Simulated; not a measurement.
# CS+ (quartet): correlated methods under varied settings at distance C1–S2 = 1.654 Å, part 2 of 2

Gaussian basis; the settings change from run to run.

### Step 7. BCCD on UHF/def2-SVP

File in.yaml:

```yaml
crystal:
  periodic: [false, false, false]
  atoms:
    - {symbol: C, position_ang: [0.000000, 0.000000, 0.000000]}
    - {symbol: S, position_ang: [0.000000, 0.000000, 1.653700]}
basis:
  gaussian: {orbitals: def2-SVP, point_charges: [{charge: 1.00, position_ang: [2.924, -0.365, 0.310]}]}
total_charge: 1
magnetization: {spin_polarized: true, initial_magnetization: 3}
correlation: {method: bccd, electrons: outside_noble_gas}
```

Started as:

```
$ dft run in.yaml --threads 1 --pin off --events-out ev --progress --plain --max-ram 2393MiB
```

The program printed:

```text
Functional definition: HF
  name "HF"
  cite "Fock, Z. Phys. 61, 126 (1930) doi:10.1007/BF01340294"
  parent pbe
  exchange = exact_x
  correlation = 0
306 factors; integrals over basis functions are off by at most 1.3e-3 eV
mean field evaluation 1: about -11822.7453 eV, gradient 8.3e0 eV
mean field evaluation 2: about -11822.7518 eV, gradient 8.3e0 eV
mean field evaluation 4: about -11823.7942 eV, gradient 2.6e0 eV
mean field evaluation 8: about -11824.0292 eV, gradient 2.3e-1 eV
mean field evaluation 16: about -11824.0363 eV, gradient 7.8e-3 eV
mean field evaluation 32: about -11824.7688 eV, gradient 1.1e-2 eV
mean field evaluation 64: about -11824.1450 eV, gradient 7.7e-1 eV
mean field evaluation 96: about -11819.5125 eV, gradient 1.1e1 eV
mean field evaluation 128: about -11824.7673 eV, gradient 5.4e-2 eV
mean field evaluation 160: about -11824.7688 eV, gradient 2.0e-2 eV
mean field evaluation 192: about -11824.7681 eV, gradient 5.6e-2 eV
mean field evaluation 224: about -11818.6201 eV, gradient 9.4e0 eV
mean field evaluation 256: about -11824.6769 eV, gradient 1.8e-3 eV
mean field evaluation 288: about -11824.6769 eV, gradient 3.2e-2 eV
mean field evaluation 320: about -11824.0363 eV, gradient 1.8e-3 eV
mean field evaluation 352: about -11824.0363 eV, gradient 3.1e-3 eV
mean field evaluation 384: about -11823.2736 eV, gradient 6.0e-1 eV
mean field evaluation 416: about -11821.3852 eV, gradient 1.0e1 eV
mean field evaluation 448: about -11823.4960 eV, gradient 2.3e-2 eV
mean field evaluation 480: about -11823.8105 eV, gradient 7.5e-1 eV
mean field evaluation 512: about -11824.7276 eV, gradient 1.5e-1 eV
mean field evaluation 544: about -11823.8525 eV, gradient 7.4e-1 eV
mean field evaluation 576: about -11824.7464 eV, gradient 1.4e-1 eV
mean field evaluation 608: about -11824.4249 eV, gradient 9.2e-1 eV
mean field evaluation 640: about -11823.1554 eV, gradient 6.1e-1 eV
mean field evaluation 672: about -11823.4408 eV, gradient 2.0e0 eV
mean field -11824.76884560 eV, -434.5522399597 hartree, gradient 2.0e-6 eV, S^2 4.116931; 12 other end points of the search recorded, 0 dependent functions left out
determinant -11824.76884560 eV, -434.5522399597 hartree, with singles and doubles -11829.87945781 eV, -434.7400514942 hartree
determinant -11824.67689201 eV, -434.5488607274 hartree, with singles and doubles -11829.78835853 eV, -434.7367036575 hartree
determinant -11824.03632689 eV, -434.5253203936 hartree, with singles and doubles -11829.30118770 eV, -434.7188004596 hartree
determinant -11823.49600441 eV, -434.5054639085 hartree, with singles and doubles -11828.76570866 eV, -434.6991219678 hartree
determinant -11824.76884560 eV, -434.5522399597 hartree, with singles and doubles -11829.91522999 eV, -434.7413660974 hartree
determinant -11824.67689201 eV, -434.5488607274 hartree, with singles and doubles -11829.83037588 eV, -434.7382477665 hartree
6 core orbitals not correlated: weight in the atoms' cores, before any rotation towards them, 1.000 or more for the frozen orbitals, at most 0.000 for the correlated occupied ones
reference -11824.76884560 eV, -434.5522399597 hartree; 6, 3 occupied and 20, 23 virtual orbitals, 306 factors
second order -3.97282101 eV of doubles, -0.00000000 eV of singles
cycle   1  -5.14753525 eV  change   -1.2e-3 eV  update   3.4e-2
cycle   2  -5.15612772 eV  change   -8.6e-3 eV  update   1.5e-2
cycle   3  -5.13879899 eV  change    1.7e-2 eV  update   1.1e-2
cycle   4  -5.13387872 eV  change    4.9e-3 eV  update   7.1e-3
cycle   5  -5.13396342 eV  change   -8.5e-5 eV  update   3.6e-3
cycle   6  -5.13282635 eV  change    1.1e-3 eV  update   1.7e-3
cycle   7  -5.13291536 eV  change   -8.9e-5 eV  update   1.0e-3
cycle   8  -5.13221098 eV  change    7.0e-4 eV  update   5.9e-4
cycle   9  -5.13192137 eV  change    2.9e-4 eV  update   3.2e-4
cycle  10  -5.13196811 eV  change   -4.7e-5 eV  update   1.7e-4
cycle  11  -5.13184313 eV  change    1.2e-4 eV  update   1.0e-4
cycle  12  -5.13177646 eV  change    6.7e-5 eV  update   6.3e-5
cycle  13  -5.13174120 eV  change    3.5e-5 eV  update   3.9e-5
cycle  14  -5.13173835 eV  change    2.9e-6 eV  update   2.2e-5
cycle  15  -5.13171980 eV  change    1.9e-5 eV  update   1.3e-5
cycle  16  -5.13170651 eV  change    1.3e-5 eV  update   5.5e-6
cycle  17  -5.13170465 eV  change    1.9e-6 eV  update   2.5e-6
WARN: the results are in doubt because among natural orbitals full CI differs from the method by -0.262 eV
Total energy: -11829.90055025 eV, -434.7408266272 hartree
In doubt: among natural orbitals full CI differs from the method by -0.262 eV
```

Wall time 2.7 s (1 thread of Arm Neoverse V2, shared host).

From the report: ⟨S²⟩ of the determinant 4.117 (pure quartet: 3.75); correlation -5.1317 eV; largest double amplitude 0.18. The program marks this result as in doubt; its last lines say why.

### Step 8. CASSCF(7,6)/cc-pVDZ

File in.yaml:

```yaml
crystal:
  periodic: [false, false, false]
  atoms:
    - {symbol: C, position_ang: [0.000000, 0.000000, 0.000000]}
    - {symbol: S, position_ang: [0.000000, 0.000000, 1.653700]}
basis:
  gaussian: {orbitals: cc-pVDZ}
total_charge: 1
magnetization: {spin_polarized: false, initial_magnetization: 3}
hamiltonian: {pseudopotentials: {relativity: scalar}}
correlation: {active_space: {window: {electrons: 7, orbitals: 6}}}
```

Same command.

The program printed:

```text
Functional definition: HF
  name "HF"
  cite "Fock, Z. Phys. 61, 126 (1930) doi:10.1007/BF01340294"
  parent pbe
  exchange = exact_x
  correlation = 0
327 factors; integrals over basis functions are off by at most 1.2e-3 eV
mean field evaluation 1: about -11858.0520 eV, gradient 7.1e0 eV
mean field evaluation 2: about -11858.0615 eV, gradient 7.1e0 eV
mean field evaluation 4: about -11858.9732 eV, gradient 2.4e0 eV
mean field evaluation 8: about -11859.1419 eV, gradient 3.1e-1 eV
mean field evaluation 16: about -11859.1478 eV, gradient 1.8e-2 eV
mean field evaluation 32: about -11859.8012 eV, gradient 2.3e-6 eV
mean field evaluation 64: about -11859.8012 eV, gradient 2.1e-6 eV
mean field evaluation 96: about -11858.3247 eV, gradient 2.2e0 eV
mean field evaluation 128: about -11858.3921 eV, gradient 8.8e-1 eV
mean field evaluation 160: about -11859.1478 eV, gradient 3.6e-3 eV
mean field evaluation 192: about -11859.7818 eV, gradient 3.2e-1 eV
mean field -11859.80120894 eV, -435.8396555665 hartree, gradient 3.1e-6 eV, S^2 3.750000; 13 other end points of the search recorded, 0 dependent functions left out
reference -11859.80120894 eV, -435.8396555665 hartree; 12, 9 occupied and 20, 23 virtual orbitals, 327 factors
state -11861.23621039 eV, -435.8923908972 hartree
Total energy: -11861.23621039 eV, -435.8923908972 hartree
Relativity: scalar
```

Wall time 0.81 s (1 thread of Arm Neoverse V2, shared host).

From the report: 90 determinants; active occupations 1.98, 1.42, 1.42, 1.01, 0.58, 0.58.

### Step 9. CCSDT(Q) on ROHF/6-31G

File in.yaml:

```yaml
crystal:
  periodic: [false, false, false]
  atoms:
    - {symbol: C, position_ang: [0.000000, 0.000000, 0.000000]}
    - {symbol: S, position_ang: [0.000000, 0.000000, 1.653700]}
basis:
  gaussian: {orbitals: 6-31G}
total_charge: 1
magnetization: {spin_polarized: false, initial_magnetization: 3}
correlation: {method: ccsdt_q, electrons: valence}
```

Launched as before.

The program printed:

```text
Functional definition: HF
  name "HF"
  cite "Fock, Z. Phys. 61, 126 (1930) doi:10.1007/BF01340294"
  parent pbe
  exchange = exact_x
  correlation = 0
450 factors; integrals over basis functions are off by at most 5.8e-8 eV
mean field evaluation 1: about -11829.5172 eV, gradient 7.0e0 eV
mean field evaluation 2: about -11829.6406 eV, gradient 7.4e0 eV
mean field evaluation 4: about -11830.5678 eV, gradient 1.6e0 eV
mean field evaluation 8: about -11830.6645 eV, gradient 2.6e-1 eV
mean field evaluation 16: about -11830.6690 eV, gradient 6.2e-6 eV
mean field evaluation 32: about -11830.5309 eV, gradient 1.7e0 eV
mean field evaluation 64: about -11829.6392 eV, gradient 1.7e-1 eV
mean field evaluation 96: about -11830.6690 eV, gradient 6.8e-5 eV
mean field evaluation 128: about -11831.2586 eV, gradient 9.5e-1 eV
mean field evaluation 160: about -11831.2658 eV, gradient 3.2e-1 eV
mean field evaluation 192: about -11831.2298 eV, gradient 1.6e0 eV
mean field evaluation 224: about -11829.6500 eV, gradient 2.3e-2 eV
mean field evaluation 256: about -11829.6500 eV, gradient 1.6e-3 eV
mean field evaluation 288: about -11830.6663 eV, gradient 2.1e-1 eV
mean field evaluation 320: about -11823.4378 eV, gradient 1.5e-2 eV
mean field evaluation 352: about -11831.2744 eV, gradient 1.6e-3 eV
mean field evaluation 384: about -11829.6247 eV, gradient 1.0e0 eV
mean field evaluation 416: about -11829.6500 eV, gradient 1.4e-2 eV
mean field evaluation 448: about -11830.6637 eV, gradient 3.4e-1 eV
mean field evaluation 480: about -11829.6500 eV, gradient 2.2e-6 eV
mean field evaluation 512: about -11830.6688 eV, gradient 5.7e-2 eV
mean field evaluation 544: about -11830.6690 eV, gradient 1.5e-4 eV
mean field evaluation 576: about -11823.2442 eV, gradient 3.0e-2 eV
mean field evaluation 608: about -11825.2100 eV, gradient 1.3e-3 eV
mean field -11831.27439233 eV, -434.7913143922 hartree, gradient 1.4e-6 eV, S^2 3.750000; 14 other end points of the search recorded, 0 dependent functions left out
mean field evaluation 640: about -11818.7488 eV, gradient 2.3e1 eV
mean field evaluation 672: about -11829.5533 eV, gradient 3.3e0 eV
mean field evaluation 704: about -11828.8923 eV, gradient 9.3e0 eV
determinant -11831.27439233 eV, -434.7913143922 hartree, with singles and doubles -11834.23502072 eV, -434.9001154787 hartree
determinant -11830.66896598 eV, -434.7690653843 hartree, with singles and doubles -11833.33659412 eV, -434.8670989102 hartree
determinant -11829.65002729 eV, -434.7316200780 hartree, with singles and doubles -11832.03153604 eV, -434.8191389106 hartree
6 core orbitals not correlated: weight in the atoms' cores, before any rotation towards them, 1.000 or more for the frozen orbitals, at most 0.000 for the correlated occupied ones
reference -11831.27439233 eV, -434.7913143922 hartree; 6, 3 occupied and 10, 13 virtual orbitals, 450 factors
second order -2.16964377 eV of doubles, -0.03457379 eV of singles
cycle   1  -2.46339401 eV  change   -2.6e-1 eV  update   1.1e-1
cycle   2  -2.74819419 eV  change   -2.8e-1 eV  update   5.8e-2
cycle   3  -3.01077655 eV  change   -2.6e-1 eV  update   4.6e-2
cycle   4  -3.04120063 eV  change   -3.0e-2 eV  update   2.8e-2
cycle   5  -3.06678268 eV  change   -2.6e-2 eV  update   2.6e-2
cycle   6  -3.13842173 eV  change   -7.2e-2 eV  update   2.5e-2
cycle   7  -3.27394330 eV  change   -1.4e-1 eV  update   2.4e-2
cycle   8  -3.53664751 eV  change   -2.6e-1 eV  update   2.0e-2
cycle   9  -3.49091387 eV  change    4.6e-2 eV  update   1.0e-2
cycle  10  -3.55521352 eV  change   -6.4e-2 eV  update   9.5e-3
cycle  11  -3.57591282 eV  change   -2.1e-2 eV  update   4.7e-3
cycle  12  -3.57688086 eV  change   -9.7e-4 eV  update   2.5e-3
cycle  13  -3.59929782 eV  change   -2.2e-2 eV  update   1.7e-3
cycle  14  -3.58521989 eV  change    1.4e-2 eV  update   9.4e-4
cycle  15  -3.59359049 eV  change   -8.4e-3 eV  update   7.2e-4
cycle  16  -3.59027783 eV  change    3.3e-3 eV  update   3.5e-4
cycle  17  -3.59088388 eV  change   -6.1e-4 eV  update   1.8e-4
cycle  18  -3.59138414 eV  change   -5.0e-4 eV  update   9.8e-5
cycle  19  -3.59132280 eV  change    6.1e-5 eV  update   4.9e-5
cycle  20  -3.59132447 eV  change   -1.7e-6 eV  update   2.4e-5
cycle  21  -3.59133062 eV  change   -6.2e-6 eV  update   1.4e-5
cycle  22  -3.59133965 eV  change   -9.0e-6 eV  update   7.0e-6
cycle  23  -3.59134105 eV  change   -1.4e-6 eV  update   2.4e-6
cycle  24  -3.59134189 eV  change   -8.4e-7 eV  update   1.3e-6
cycle  25  -3.59134007 eV  change    1.8e-6 eV  update   6.6e-7
cycle  26  -3.59134134 eV  change   -1.3e-6 eV  update   3.2e-7
cycle  27  -3.59134057 eV  change    7.7e-7 eV  update   2.2e-7
cycle  28  -3.59134050 eV  change    6.5e-8 eV  update   1.1e-7
perturbative correction -0.02399697 eV, -0.0008818724 hartree
WARN: these amplitudes may be one of several solutions (largest doubles amplitude 0.95, level shift 0.00 eV)
Total energy: -11834.88972980 eV, -434.9241755937 hartree
```

Run time: 3.5 s. Hardware: 1 thread of Arm Neoverse V2, shared host.

From the report: correlation -3.6153 eV; T1 0.055; largest double amplitude 0.95. The report flags that the cluster equations may have other roots.

### Step 10. CCSD(T) on ROHF/def2-SVPD

File in.yaml:

```yaml
crystal:
  periodic: [false, false, false]
  atoms:
    - {symbol: C, position_ang: [0.000000, 0.000000, 0.000000]}
    - {symbol: S, position_ang: [0.000000, 0.000000, 1.653700]}
basis:
  gaussian: {orbitals: def2-SVPD}
total_charge: 1
magnetization: {spin_polarized: false, initial_magnetization: 3}
correlation: {method: ccsd_t, electrons: outside_noble_gas}
output: {forces: true}
```

Same command.

The program printed:

```text
Functional definition: HF
  name "HF"
  cite "Fock, Z. Phys. 61, 126 (1930) doi:10.1007/BF01340294"
  parent pbe
  exchange = exact_x
  correlation = 0
447 factors; integrals over basis functions are off by at most 1.2e-3 eV
mean field evaluation 1: about -11826.9900 eV, gradient 7.3e0 eV
mean field evaluation 2: about -11827.0370 eV, gradient 7.4e0 eV
mean field evaluation 4: about -11828.0845 eV, gradient 2.2e0 eV
mean field evaluation 8: about -11828.2138 eV, gradient 4.9e-1 eV
mean field evaluation 16: about -11828.2285 eV, gradient 1.2e-6 eV
mean field evaluation 32: about -11828.3607 eV, gradient 4.1e0 eV
mean field evaluation 64: about -11823.7148 eV, gradient 9.5e0 eV
mean field evaluation 96: about -11827.3943 eV, gradient 1.3e1 eV
mean field evaluation 128: about -11828.8885 eV, gradient 1.0e0 eV
mean field evaluation 160: about -11816.5782 eV, gradient 3.3e1 eV
mean field evaluation 192: about -11828.7823 eV, gradient 1.1e0 eV
mean field evaluation 224: about -11828.8844 eV, gradient 3.2e-6 eV
mean field evaluation 256: about -11827.3485 eV, gradient 3.7e-4 eV
mean field evaluation 288: about -11828.2152 eV, gradient 4.3e-1 eV
mean field evaluation 320: about -11821.0910 eV, gradient 3.5e-1 eV
mean field evaluation 352: about -11828.8800 eV, gradient 7.9e-1 eV
mean field evaluation 384: about -11828.2282 eV, gradient 1.1e-1 eV
mean field evaluation 416: about -11826.9854 eV, gradient 1.6e1 eV
mean field evaluation 448: about -11828.8410 eV, gradient 2.1e0 eV
mean field evaluation 480: about -11827.3485 eV, gradient 7.8e-3 eV
mean field evaluation 512: about -11822.7610 eV, gradient 1.3e-3 eV
mean field evaluation 544: about -11828.2242 eV, gradient 2.4e-1 eV
mean field evaluation 576: about -11828.2277 eV, gradient 1.7e-1 eV
mean field evaluation 608: about -11823.2864 eV, gradient 7.7e-4 eV
mean field evaluation 640: about -11823.2864 eV, gradient 2.5e-2 eV
mean field -11828.88438947 eV, -434.7034834073 hartree, gradient 2.1e-6 eV, S^2 3.750000; 13 other end points of the search recorded, 0 dependent functions left out
mean field evaluation 672: about -11828.4979 eV, gradient 9.3e-1 eV
mean field evaluation 704: about -11829.2900 eV, gradient 5.5e-1 eV
mean field evaluation 736: about -11826.5075 eV, gradient 1.1e1 eV
determinant -11828.88438947 eV, -434.7034834073 hartree, with singles and doubles -11834.57134560 eV, -434.9124751902 hartree
determinant -11828.22845586 eV, -434.6793782915 hartree, with singles and doubles -11833.76636831 eV, -434.8828928205 hartree
determinant -11827.34845953 eV, -434.6470390229 hartree, with singles and doubles -11832.89304562 eV, -434.8507988036 hartree
6 core orbitals not correlated: weight in the atoms' cores, before any rotation towards them, 1.000 or more for the frozen orbitals, at most 0.000 for the correlated occupied ones
reference -11828.88438947 eV, -434.7034834073 hartree; 6, 3 occupied and 35, 38 virtual orbitals, 447 factors
second order -4.63090499 eV of doubles, -0.12975139 eV of singles
cycle   1  -5.68441058 eV  change   -1.0e-1 eV  update   1.8e-2
cycle   2  -5.69482616 eV  change   -1.0e-2 eV  update   8.0e-3
cycle   3  -5.70016535 eV  change   -5.3e-3 eV  update   5.7e-3
cycle   4  -5.71059657 eV  change   -1.0e-2 eV  update   4.4e-3
cycle   5  -5.71788946 eV  change   -7.3e-3 eV  update   2.5e-3
cycle   6  -5.71991349 eV  change   -2.0e-3 eV  update   7.3e-4
cycle   7  -5.72006560 eV  change   -1.5e-4 eV  update   2.7e-4
cycle   8  -5.72009532 eV  change   -3.0e-5 eV  update   1.3e-4
cycle   9  -5.72011589 eV  change   -2.1e-5 eV  update   8.0e-5
cycle  10  -5.72011073 eV  change    5.2e-6 eV  update   4.0e-5
cycle  11  -5.72012866 eV  change   -1.8e-5 eV  update   2.3e-5
cycle  12  -5.72012726 eV  change    1.4e-6 eV  update   1.4e-5
cycle  13  -5.72013280 eV  change   -5.5e-6 eV  update   7.7e-6
cycle  14  -5.72013225 eV  change    5.4e-7 eV  update   3.5e-6
cycle  15  -5.72013060 eV  change    1.7e-6 eV  update   1.5e-6
cycle  16  -5.72012892 eV  change    1.7e-6 eV  update   9.0e-7
cycle  17  -5.72012746 eV  change    1.5e-6 eV  update   6.8e-7
perturbative correction -0.34362366 eV, -0.0126279365 hartree
WARN: the results are in doubt because among natural orbitals full CI differs from the method by -0.113 eV
the calculation of the forces begins
Total energy: -11834.94814059 eV, -434.9263221506 hartree
Atom 0 at     0.000000     0.000000     0.000000 Å, force     0.000000     0.000000    -0.865546 eV/Å
Atom 1 at     0.000000     0.000000     1.653700 Å, force     0.000000    -0.000000     0.865546 eV/Å
Dipole moment:    -0.000000    -0.000000    -0.097329 e Å
In doubt: among natural orbitals full CI differs from the method by -0.113 eV
```

Wall time 5.5 s (1 thread of Arm Neoverse V2, shared host).

From the report: correlation -6.0638 eV; T1 0.044; largest double amplitude 0.18. The program marks this result as in doubt; its last lines say why.

### Step 11. The runs in one table

Where basis and cores are those of an earlier FCI/6-31G run (-11834.8816 eV), and the records show the same count of frozen orbitals and kind of state, the miss against it is given; a blank cell means that this couldn't be shown. † marks a result that the program doubts.

```tsv
level	correlated	functions	energy (eV)	from FCI (meV)	time
BCCD/6-31G (on PBE orbitals) †	all	22	-11834.4643		2.7 s
CCSD on ROHF/STO-3G †	all	14	-11706.9196		0.57 s
BCCD(T) on ROHF/6-31G †	outside noble gas	22	-11834.6634	218.2	1.8 s
CISDT/STO-3G	all	14	-11707.3542		0.63 s
NEVPT2(5,5)/STO-3G	outside noble gas	14	-11706.9274		0.24 s
BCCD on UHF/def2-SVP (beside a point charge) †	outside noble gas	32	-11829.9006		2.7 s
CASSCF(7,6)/cc-pVDZ (relativity set)		32	-11861.2362		0.81 s
CCSDT(Q) on ROHF/6-31G †	valence	22	-11834.8897	-8.1	3.5 s
CCSD(T) on ROHF/def2-SVPD †	outside noble gas	47	-11834.9481		5.5 s
```

### Step 12. Summary of results

This closing draws on all 2 parts.

| quantity | value |
| --- | --- |
| runs | 9 |
| quickest | NEVPT2(5,5)/STO-3G, 0.24 s |
| slowest | CCSD(T) on ROHF/def2-SVPD †, 5.5 s |

**Reading.** Total energies in different bases, with other cores or another treatment of relativity can't be set against each other. CCSD(T) on ROHF/def2-SVPD † took 23 times as long as NEVPT2(5,5)/STO-3G; the jobs differ in more than the method. Among the correlated runs with a miss given, it spans -8 to +218 meV.
